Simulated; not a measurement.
SnTe (rock salt, Fm-3m), plane-wave PAW LDA, all energies at zero smearing, with the estimated change up to a 700 eV cutoff added, with one set of potentials and settings (totals compare only within such a set). Cell of 2 atoms (1 Te, 1 Sn): -12707.280 eV.

```json
[
 {"element": "Te", "reference phase": "P3_121, 3 atoms in the cell", "E (eV/atom)": "-6827.2001"},
 {"element": "Sn", "reference phase": "I4_1/amd, 2 atoms in the cell", "E (eV/atom)": "-5879.5359"}
]
```

Formation energy per atom, worked out: (-12707.280 − 1×(-6827.2001) − 1×(-5879.5359))/2 = -0.272 eV/atom (-26 kJ per mol of atoms), at 0 K, without zero-point energy or fitted corrections.

Measured, for comparison: ΔH_f (eV/atom) -0.31 [room temperature; 298 K; as given in Amanda Wang, Ryan Kingsbury, Matthew McDermott et al., Scientific Reports (2021), doi:10.1038/s41598-021-94550-5] against -0.27. The calculation is for a static lattice.

Symmetry was held in the LDA relaxation; of distortions, only those at the zone centre were tested. The references are the lowest solids computed at this level, not always the standard phases. Spin–orbit coupling is left out wherever it is not named.

Potentials: the later of the program's two PAW sets.
